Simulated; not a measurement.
# NS+ (singlet): B2PLYP, RKS PBE0 over a scan of the distance N1–S2, 6-31G

How well do these functionals follow the top wave-function level for NS+ (singlet) over a scan of the distance N1–S2?

The runs use an electronic-structure code, Gaussian basis; 6-31G, all electrons in the functionals, frozen cores in the correlation of double hybrids and RPA.

Plan: B2PLYP, RKS PBE0, at 1.158 Å; 1.306 Å; 1.423 Å; 1.531 Å; 1.734 Å; 1.978 Å; 2.323 Å; 2.656 Å; 3.144 Å; 3.918 Å; 4.908 Å (not every functional at every point).

37 further runs of the same task are left out: 8 for a known fault of the program, 28 that didn't finish, 1 set aside as unsound or not needed. Runs told in other sessions of the task aren't counted.

**1. The system**

The geometry derives from a PBE0/def2-TZVP stationary point (not a proven minimum). One bond is set to the value named and the two fragments are kept rigid.

2 atoms, charge 1, spin multiplicity 1.

Atoms are counted from 1 here; the program's logs count them from 0.

Bond lengths: N1–S2 1.423 Å.

Geometry (Å):

```tsv
atom	x (Å)	y (Å)	z (Å)
N1	0.00000	0.00000	0.00000
S2	0.00000	0.00000	1.42260
```

No dispersion term is added.

The geometry shown and the zero of energy belong to the point 1.423 Å. The yardstick, FCI, and other wave-function levels (R restricted, U unrestricted, valence and pair active spaces) come from earlier runs.

**2. B2PLYP, 1.158 Å**

Input file in.yaml:

```yaml
crystal:
  periodic: [false, false, false]
  atoms:
    - {symbol: N, position_ang: [0.000000, 0.000000, 0.000000]}
    - {symbol: S, position_ang: [0.000000, 0.000000, 1.158000]}
basis:
  gaussian: {orbitals: 6-31G}
total_charge: 1
hamiltonian: {xc: {name: B2PLYP}}
correlation: {electrons: outside_noble_gas}
```

Run with:

```bash
dft run in.yaml --threads 1 --pin off --events-out ev --progress --plain --max-ram 2393MiB
```

Standard output:

```text
Functional definition: B2PLYP
  name "B2PLYP"
  cite "Grimme, J. Chem. Phys. 124, 034108 (2006) doi:10.1063/1.2148954"
  cite "Becke, Phys. Rev. A 38, 3098 (1988) doi:10.1103/PhysRevA.38.3098"
  cite "Lee, Yang & Parr, Phys. Rev. B 37, 785 (1988) doi:10.1103/PhysRevB.37.785"
  parameter a = 0.53
  parameter c = 0.27
  exchange = (1 - a)*b88_x + a*exact_x
  correlation = (1 - c)*lyp_c + c*(mp2_os + mp2_ss)
272 factors; integrals over basis functions are off by at most 1.1e-4 eV
mean field evaluation 1: about -12284.9556 eV, gradient 7.4e1 eV
mean field evaluation 2: about -12284.9644 eV, gradient 7.4e1 eV
mean field evaluation 4: about -12296.1316 eV, gradient 4.1e0 eV
mean field evaluation 8: about -12296.1774 eV, gradient 2.8e-2 eV
a density is far from that of the atoms, so the factors are made again for it
303 factors; integrals over basis functions are off by at most 3.5e-5 eV
mean field evaluation 16: about -12296.1775 eV, gradient 6.0e-4 eV
mean field evaluation 32: about -12296.1775 eV, gradient 1.2e-6 eV
mean field -12296.17750373 eV, -451.8761886137 hartree, gradient 1.2e-6 eV, S^2 0.000000; 1 other end points of the search recorded, 0 dependent functions left out
6 core orbitals not correlated: weight in the atoms' cores, before any rotation towards them, 1.000 or more for the frozen orbitals, at most 0.000 for the correlated occupied ones
reference -12296.17758087 eV, -451.8761914486 hartree; 5, 5 occupied and 11, 11 virtual orbitals, 303 factors
second order -5.96995736 eV of doubles, -0.00000000 eV of singles
Total energy: -12297.78946936 eV, -451.9354272579 hartree
```

Wall time 0.75 s (1 thread of Arm Neoverse V1, shared host).

**3. B2PLYP, 1.306 Å**

Input file in.yaml:

```yaml
crystal:
  periodic: [false, false, false]
  atoms:
    - {symbol: N, position_ang: [0.000000, 0.000000, 0.000000]}
    - {symbol: S, position_ang: [0.000000, 0.000000, 1.306000]}
basis:
  gaussian: {orbitals: 6-31G}
total_charge: 1
magnetization: {spin_polarized: true, initial_magnetization: 0}
hamiltonian: {xc: {name: B2PLYP}}
correlation: {electrons: outside_noble_gas}
```

Same command.

Standard output, cut to the lines that bear on the results:

```text
Functional definition: B2PLYP
  name "B2PLYP"
  cite "Grimme, J. Chem. Phys. 124, 034108 (2006) doi:10.1063/1.2148954"
  cite "Becke, Phys. Rev. A 38, 3098 (1988) doi:10.1103/PhysRevA.38.3098"
  cite "Lee, Yang & Parr, Phys. Rev. B 37, 785 (1988) doi:10.1103/PhysRevB.37.785"
[...]
272 factors; integrals over basis functions are off by at most 1.2e-4 eV
[...]
a density is far from that of the atoms, so the factors are made again for it
303 factors; integrals over basis functions are off by at most 3.9e-5 eV
[...]
mean field -12301.78692694 eV, -452.0823311145 hartree, gradient 1.5e-6 eV, S^2 0.000000; 1 other end points of the search recorded, 0 dependent functions left out
6 core orbitals not correlated: weight in the atoms' cores, before any rotation towards them, 1.000 or more for the frozen orbitals, at most 0.000 for the correlated occupied ones
reference -12301.78701539 eV, -452.0823343649 hartree; 5, 5 occupied and 11, 11 virtual orbitals, 303 factors
second order -7.17193615 eV of doubles, -0.00000000 eV of singles
Total energy: -12303.72343815 eV, -452.1534965888 hartree
```

It took 1.1 s on 1 thread of Arm Neoverse V1, shared host.

From the report: ⟨S²⟩ of the determinant 0.000 (pure singlet: 0.00).

**4. B2PLYP, 1.423 Å**

in.yaml, as its differences from that of step 3:

```diff
@@ -4,3 +4,3 @@
     - {symbol: N, position_ang: [0.000000, 0.000000, 0.000000]}
-    - {symbol: S, position_ang: [0.000000, 0.000000, 1.306000]}
+    - {symbol: S, position_ang: [0.000000, 0.000000, 1.422600]}
 basis:
```

Same command.

Standard output, cut to the lines that bear on the results:

```text
Functional definition: B2PLYP
  name "B2PLYP"
  cite "Grimme, J. Chem. Phys. 124, 034108 (2006) doi:10.1063/1.2148954"
  cite "Becke, Phys. Rev. A 38, 3098 (1988) doi:10.1103/PhysRevA.38.3098"
  cite "Lee, Yang & Parr, Phys. Rev. B 37, 785 (1988) doi:10.1103/PhysRevB.37.785"
[...]
272 factors; integrals over basis functions are off by at most 1.3e-4 eV
[...]
a density is far from that of the atoms, so the factors are made again for it
298 factors; integrals over basis functions are off by at most 4.2e-5 eV
[...]
mean field -12303.17526101 eV, -452.1333514504 hartree, gradient 1.8e-6 eV, S^2 0.000000; 3 other end points of the search recorded, 0 dependent functions left out
6 core orbitals not correlated: weight in the atoms' cores, before any rotation towards them, 1.000 or more for the frozen orbitals, at most 0.000 for the correlated occupied ones
reference -12303.17535349 eV, -452.1333548491 hartree; 5, 5 occupied and 11, 11 virtual orbitals, 298 factors
second order -8.41418937 eV of doubles, -0.00000000 eV of singles
Total energy: -12305.44718462 eV, -452.2168431032 hartree
```

Wall time 2 s (1 thread of Arm Neoverse V1, shared host).

From the report: ⟨S²⟩ of the determinant 0.000 (pure singlet: 0.00).

**5. B2PLYP, 1.531 Å**

in.yaml, as its differences from that of step 4:

```diff
@@ -4,3 +4,3 @@
     - {symbol: N, position_ang: [0.000000, 0.000000, 0.000000]}
-    - {symbol: S, position_ang: [0.000000, 0.000000, 1.422600]}
+    - {symbol: S, position_ang: [0.000000, 0.000000, 1.531000]}
 basis:
```

Launched as before.

Standard output, cut to the lines that bear on the results:

```text
Functional definition: B2PLYP
  name "B2PLYP"
  cite "Grimme, J. Chem. Phys. 124, 034108 (2006) doi:10.1063/1.2148954"
  cite "Becke, Phys. Rev. A 38, 3098 (1988) doi:10.1103/PhysRevA.38.3098"
  cite "Lee, Yang & Parr, Phys. Rev. B 37, 785 (1988) doi:10.1103/PhysRevB.37.785"
[...]
272 factors; integrals over basis functions are off by at most 1.5e-4 eV
[...]
a density is far from that of the atoms, so the factors are made again for it
299 factors; integrals over basis functions are off by at most 4.4e-5 eV
[...]
mean field -12303.32974602 eV, -452.1390286699 hartree, gradient 4.8e-6 eV, S^2 0.410073; 4 other end points of the search recorded, 0 dependent functions left out
6 core orbitals not correlated: weight in the atoms' cores, before any rotation towards them, 1.000 or more for the frozen orbitals, at most 0.000 for the correlated occupied ones
reference -12303.32983758 eV, -452.1390320347 hartree; 5, 5 occupied and 11, 11 virtual orbitals, 299 factors
second order -7.41407930 eV of doubles, -0.00000000 eV of singles
Total energy: -12305.33163899 eV, -452.2125968797 hartree
```

It took 2.4 s on 1 thread of Arm Neoverse V1, shared host.

From the report: ⟨S²⟩ of the determinant 0.410 (pure singlet: 0.00).

From 1.423 Å: +0.116 eV.

**6. B2PLYP, 1.734 Å**

in.yaml, as its differences from that of step 5:

```diff
@@ -4,3 +4,3 @@
     - {symbol: N, position_ang: [0.000000, 0.000000, 0.000000]}
-    - {symbol: S, position_ang: [0.000000, 0.000000, 1.531000]}
+    - {symbol: S, position_ang: [0.000000, 0.000000, 1.734000]}
 basis:
```

Same command.

Standard output, cut to the lines that bear on the results:

```text
Functional definition: B2PLYP
  name "B2PLYP"
  cite "Grimme, J. Chem. Phys. 124, 034108 (2006) doi:10.1063/1.2148954"
  cite "Becke, Phys. Rev. A 38, 3098 (1988) doi:10.1103/PhysRevA.38.3098"
  cite "Lee, Yang & Parr, Phys. Rev. B 37, 785 (1988) doi:10.1103/PhysRevB.37.785"
[...]
272 factors; integrals over basis functions are off by at most 1.7e-4 eV
[...]
mean field -12303.00167726 eV, -452.1269723654 hartree, gradient 2.0e-6 eV, S^2 1.284514; 4 other end points of the search recorded, 0 dependent functions left out
6 core orbitals not correlated: weight in the atoms' cores, before any rotation towards them, 1.000 or more for the frozen orbitals, at most 0.000 for the correlated occupied ones
reference -12303.00176788 eV, -452.1269756956 hartree; 5, 5 occupied and 11, 11 virtual orbitals, 272 factors
second order -4.80359317 eV of doubles, -0.00000000 eV of singles
Total energy: -12304.29873804 eV, -452.1746384697 hartree
```

Wall time 2.2 s (1 thread of Arm Neoverse V1, shared host).

From the report: ⟨S²⟩ of the determinant 1.285 (pure singlet: 0.00). The determinant of B2PLYP (⟨S²⟩ 1.28) is far from a pure spin state, so its energy mixes those of several spin states; that is harmless only where they are near-degenerate.

From 1.423 Å: +1.148 eV.

**7. B2PLYP, 1.978 Å**

in.yaml, as its differences from that of step 6:

```diff
@@ -4,3 +4,3 @@
     - {symbol: N, position_ang: [0.000000, 0.000000, 0.000000]}
-    - {symbol: S, position_ang: [0.000000, 0.000000, 1.734000]}
+    - {symbol: S, position_ang: [0.000000, 0.000000, 1.978000]}
 basis:
```

Same command.

Standard output, cut to the lines that bear on the results:

```text
Functional definition: B2PLYP
  name "B2PLYP"
  cite "Grimme, J. Chem. Phys. 124, 034108 (2006) doi:10.1063/1.2148954"
  cite "Becke, Phys. Rev. A 38, 3098 (1988) doi:10.1103/PhysRevA.38.3098"
  cite "Lee, Yang & Parr, Phys. Rev. B 37, 785 (1988) doi:10.1103/PhysRevB.37.785"
[...]
272 factors; integrals over basis functions are off by at most 1.8e-4 eV
[...]
mean field -12302.53229333 eV, -452.1097228240 hartree, gradient 2.3e-6 eV, S^2 1.935121; 7 other end points of the search recorded, 0 dependent functions left out
6 core orbitals not correlated: weight in the atoms' cores, before any rotation towards them, 1.000 or more for the frozen orbitals, at most 0.000 for the correlated occupied ones
reference -12302.53238120 eV, -452.1097260531 hartree; 5, 5 occupied and 11, 11 virtual orbitals, 272 factors
second order -3.12898308 eV of doubles, -0.00000000 eV of singles
Total energy: -12303.37720663 eV, -452.1407728150 hartree
```

Run time: 2.9 s. Hardware: 1 thread of Arm Neoverse V1, shared host.

From the report: ⟨S²⟩ of the determinant 1.935 (pure singlet: 0.00). The determinant of B2PLYP (⟨S²⟩ 1.94) is far from a pure spin state, so its energy mixes those of several spin states; that is harmless only where they are near-degenerate.

From 1.423 Å: +2.070 eV.

**8. B2PLYP, 2.323 Å**

in.yaml, as its differences from that of step 7:

```diff
@@ -4,3 +4,3 @@
     - {symbol: N, position_ang: [0.000000, 0.000000, 0.000000]}
-    - {symbol: S, position_ang: [0.000000, 0.000000, 1.978000]}
+    - {symbol: S, position_ang: [0.000000, 0.000000, 2.323000]}
 basis:
```

Same command.

Standard output, cut to the lines that bear on the results:

```text
Functional definition: B2PLYP
  name "B2PLYP"
  cite "Grimme, J. Chem. Phys. 124, 034108 (2006) doi:10.1063/1.2148954"
  cite "Becke, Phys. Rev. A 38, 3098 (1988) doi:10.1103/PhysRevA.38.3098"
  cite "Lee, Yang & Parr, Phys. Rev. B 37, 785 (1988) doi:10.1103/PhysRevB.37.785"
[...]
272 factors; integrals over basis functions are off by at most 1.9e-4 eV
[...]
mean field -12302.22315375 eV, -452.0983621538 hartree, gradient 5.5e-6 eV, S^2 2.516886; 2 other end points of the search recorded, 0 dependent functions left out
6 core orbitals not correlated: weight in the atoms' cores, before any rotation towards them, 1.000 or more for the frozen orbitals, at most 0.000 for the correlated occupied ones
reference -12302.22324413 eV, -452.0983654754 hartree; 5, 5 occupied and 11, 11 virtual orbitals, 272 factors
second order -1.86161332 eV of doubles, -0.00000000 eV of singles
Total energy: -12302.72587973 eV, -452.1168369928 hartree
```

Wall time 3 s (1 thread of Arm Neoverse V1, shared host).

From the report: ⟨S²⟩ of the determinant 2.517 (pure singlet: 0.00). The determinant of B2PLYP (⟨S²⟩ 2.52) is far from a pure spin state, so its energy mixes those of several spin states; that is harmless only where they are near-degenerate.

From 1.423 Å: +2.721 eV.

**9. B2PLYP, 2.656 Å**

in.yaml, as its differences from that of step 8:

```diff
@@ -4,3 +4,3 @@
     - {symbol: N, position_ang: [0.000000, 0.000000, 0.000000]}
-    - {symbol: S, position_ang: [0.000000, 0.000000, 2.323000]}
+    - {symbol: S, position_ang: [0.000000, 0.000000, 2.656000]}
 basis:
```

The command is unchanged.

Standard output, cut to the lines that bear on the results:

```text
Functional definition: B2PLYP
  name "B2PLYP"
  cite "Grimme, J. Chem. Phys. 124, 034108 (2006) doi:10.1063/1.2148954"
  cite "Becke, Phys. Rev. A 38, 3098 (1988) doi:10.1103/PhysRevA.38.3098"
  cite "Lee, Yang & Parr, Phys. Rev. B 37, 785 (1988) doi:10.1103/PhysRevB.37.785"
[...]
272 factors; integrals over basis functions are off by at most 1.9e-4 eV
[...]
mean field -12302.03759077 eV, -452.0915428402 hartree, gradient 1.8e-6 eV, S^2 2.764396; 2 other end points of the search recorded, 0 dependent functions left out
6 core orbitals not correlated: weight in the atoms' cores, before any rotation towards them, 1.000 or more for the frozen orbitals, at most 0.000 for the correlated occupied ones
reference -12302.03768701 eV, -452.0915463771 hartree; 5, 5 occupied and 11, 11 virtual orbitals, 272 factors
second order -1.48196417 eV of doubles, -0.00000000 eV of singles
Total energy: -12302.43781734 eV, -452.1062508953 hartree
```

Wall time 2.3 s (1 thread of Arm Neoverse V1, shared host).

From the report: ⟨S²⟩ of the determinant 2.764 (pure singlet: 0.00). The determinant of B2PLYP (⟨S²⟩ 2.76) is far from a pure spin state, so its energy mixes those of several spin states; that is harmless only where they are near-degenerate.

From 1.423 Å: +3.009 eV.

**10. B2PLYP, 3.144 Å**

in.yaml, as its differences from that of step 9:

```diff
@@ -4,3 +4,3 @@
     - {symbol: N, position_ang: [0.000000, 0.000000, 0.000000]}
-    - {symbol: S, position_ang: [0.000000, 0.000000, 2.656000]}
+    - {symbol: S, position_ang: [0.000000, 0.000000, 3.144000]}
 basis:
```

Same command.

Standard output, cut to the lines that bear on the results:

```text
Functional definition: B2PLYP
  name "B2PLYP"
  cite "Grimme, J. Chem. Phys. 124, 034108 (2006) doi:10.1063/1.2148954"
  cite "Becke, Phys. Rev. A 38, 3098 (1988) doi:10.1103/PhysRevA.38.3098"
  cite "Lee, Yang & Parr, Phys. Rev. B 37, 785 (1988) doi:10.1103/PhysRevB.37.785"
[...]
272 factors; integrals over basis functions are off by at most 2.0e-4 eV
[...]
mean field -12301.82826645 eV, -452.0838503134 hartree, gradient 5.1e-6 eV, S^2 2.916016; 2 other end points of the search recorded, 0 dependent functions left out
6 core orbitals not correlated: weight in the atoms' cores, before any rotation towards them, 1.000 or more for the frozen orbitals, at most 0.000 for the correlated occupied ones
reference -12301.82836653 eV, -452.0838539911 hartree; 5, 5 occupied and 11, 11 virtual orbitals, 272 factors
second order -1.28397367 eV of doubles, -0.00000000 eV of singles
Total energy: -12302.17503942 eV, -452.0965939849 hartree
```

It took 3 s on 1 thread of Arm Neoverse V1, shared host.

From the report: ⟨S²⟩ of the determinant 2.916 (pure singlet: 0.00). The determinant of B2PLYP (⟨S²⟩ 2.92) is far from a pure spin state, so its energy mixes those of several spin states; that is harmless only where they are near-degenerate.

From 1.423 Å: +3.272 eV.

**11. B2PLYP, 3.918 Å**

in.yaml, as its differences from that of step 10:

```diff
@@ -4,3 +4,3 @@
     - {symbol: N, position_ang: [0.000000, 0.000000, 0.000000]}
-    - {symbol: S, position_ang: [0.000000, 0.000000, 3.144000]}
+    - {symbol: S, position_ang: [0.000000, 0.000000, 3.918000]}
 basis:
```

Same command.

Standard output, cut to the lines that bear on the results:

```text
Functional definition: B2PLYP
  name "B2PLYP"
  cite "Grimme, J. Chem. Phys. 124, 034108 (2006) doi:10.1063/1.2148954"
  cite "Becke, Phys. Rev. A 38, 3098 (1988) doi:10.1103/PhysRevA.38.3098"
  cite "Lee, Yang & Parr, Phys. Rev. B 37, 785 (1988) doi:10.1103/PhysRevB.37.785"
[...]
272 factors; integrals over basis functions are off by at most 3.4e-4 eV
[...]
mean field -12301.67655588 eV, -452.0782750528 hartree, gradient 1.5e-6 eV, S^2 2.988982; 1 other end points of the search recorded, 0 dependent functions left out
6 core orbitals not correlated: weight in the atoms' cores, before any rotation towards them, 1.000 or more for the frozen orbitals, at most 0.000 for the correlated occupied ones
reference -12301.67666601 eV, -452.0782791001 hartree; 5, 5 occupied and 11, 11 virtual orbitals, 272 factors
second order -1.16094629 eV of doubles, -0.00000000 eV of singles
Total energy: -12301.99012151 eV, -452.0897983771 hartree
```

Wall time 1.8 s (1 thread of Arm Neoverse V1, shared host).

From the report: ⟨S²⟩ of the determinant 2.989 (pure singlet: 0.00). The determinant of B2PLYP (⟨S²⟩ 2.99) is far from a pure spin state, so its energy mixes those of several spin states; that is harmless only where they are near-degenerate.

From 1.423 Å: +3.457 eV.

**12. B2PLYP, 4.908 Å**

in.yaml, as its differences from that of step 11:

```diff
@@ -4,3 +4,3 @@
     - {symbol: N, position_ang: [0.000000, 0.000000, 0.000000]}
-    - {symbol: S, position_ang: [0.000000, 0.000000, 3.918000]}
+    - {symbol: S, position_ang: [0.000000, 0.000000, 4.908000]}
 basis:
```

Launched as before.

Standard output, cut to the lines that bear on the results:

```text
Functional definition: B2PLYP
  name "B2PLYP"
  cite "Grimme, J. Chem. Phys. 124, 034108 (2006) doi:10.1063/1.2148954"
  cite "Becke, Phys. Rev. A 38, 3098 (1988) doi:10.1103/PhysRevA.38.3098"
  cite "Lee, Yang & Parr, Phys. Rev. B 37, 785 (1988) doi:10.1103/PhysRevB.37.785"
[...]
272 factors; integrals over basis functions are off by at most 2.1e-4 eV
[...]
mean field -12301.63531136 eV, -452.0767593446 hartree, gradient 1.1e-6 eV, S^2 3.002720; 5 other end points of the search recorded, 0 dependent functions left out
6 core orbitals not correlated: weight in the atoms' cores, before any rotation towards them, 1.000 or more for the frozen orbitals, at most 0.000 for the correlated occupied ones
reference -12301.63542819 eV, -452.0767636379 hartree; 5, 5 occupied and 11, 11 virtual orbitals, 272 factors
second order -1.12750430 eV of doubles, -0.00000000 eV of singles
Total energy: -12301.93985435 eV, -452.0879510930 hartree
```

Run time: 1.9 s. Hardware: 1 thread of Arm Neoverse V1, shared host.

From the report: ⟨S²⟩ of the determinant 3.003 (pure singlet: 0.00). The determinant of B2PLYP (⟨S²⟩ 3.00) is far from a pure spin state, so its energy mixes those of several spin states; that is harmless only where they are near-degenerate.

From 1.423 Å: +3.507 eV.

**13. RKS PBE0, 1.306 Å**

Input file in.yaml:

```yaml
crystal:
  periodic: [false, false, false]
  atoms:
    - {symbol: N, position_ang: [0.000000, 0.000000, 0.000000]}
    - {symbol: S, position_ang: [0.000000, 0.000000, 1.306000]}
basis:
  gaussian: {orbitals: 6-31G}
total_charge: 1
hamiltonian: {xc: {name: PBE0}}
```

The command is unchanged.

Standard output, cut to the lines that bear on the results:

```text
Functional definition: PBE0
  name "PBE0"
  cite "Adamo & Barone, J. Chem. Phys. 110, 6158 (1999) doi:10.1063/1.478522"
  cite "Perdew, Burke & Ernzerhof, Phys. Rev. Lett. 77, 3865 (1996) doi:10.1103/PhysRevLett.77.3865"
  parent pbe
[...]
272 factors; integrals over basis functions are off by at most 1.2e-4 eV
[...]
a density is far from that of the atoms, so the factors are made again for it
303 factors; integrals over basis functions are off by at most 3.9e-5 eV
[...]
mean field -12303.81321913 eV, -452.1567959788 hartree, gradient 4.3e-6 eV, S^2 0.000000; 0 other end points of the search recorded, 0 dependent functions left out
reference -12303.81323219 eV, -452.1567964590 hartree; 11, 11 occupied and 11, 11 virtual orbitals, 303 factors
Total energy: -12303.81323219 eV, -452.1567964590 hartree
```

It took 0.48 s on 1 thread of Arm Neoverse V1, shared host.

**14. RKS PBE0, 1.423 Å**

Input file in.yaml:

```yaml
crystal:
  periodic: [false, false, false]
  atoms:
    - {symbol: N, position_ang: [0.000000, 0.000000, 0.000000]}
    - {symbol: S, position_ang: [0.000000, 0.000000, 1.422600]}
basis:
  gaussian: {orbitals: 6-31G}
total_charge: 1
hamiltonian: {xc: {name: PBE0}}
```

The command is unchanged.

Standard output, cut to the lines that bear on the results:

```text
Functional definition: PBE0
  name "PBE0"
  cite "Adamo & Barone, J. Chem. Phys. 110, 6158 (1999) doi:10.1063/1.478522"
  cite "Perdew, Burke & Ernzerhof, Phys. Rev. Lett. 77, 3865 (1996) doi:10.1103/PhysRevLett.77.3865"
  parent pbe
[...]
272 factors; integrals over basis functions are off by at most 1.3e-4 eV
[...]
a density is far from that of the atoms, so the factors are made again for it
298 factors; integrals over basis functions are off by at most 4.2e-5 eV
mean field -12305.33847425 eV, -452.2128480706 hartree, gradient 4.4e-6 eV, S^2 0.000000; 0 other end points of the search recorded, 0 dependent functions left out
reference -12305.33848849 eV, -452.2128485941 hartree; 11, 11 occupied and 11, 11 virtual orbitals, 298 factors
Total energy: -12305.33848849 eV, -452.2128485941 hartree
```

Run time: 0.49 s. Hardware: 1 thread of Arm Neoverse V1, shared host.

(Part 1 of 2 ends here.)
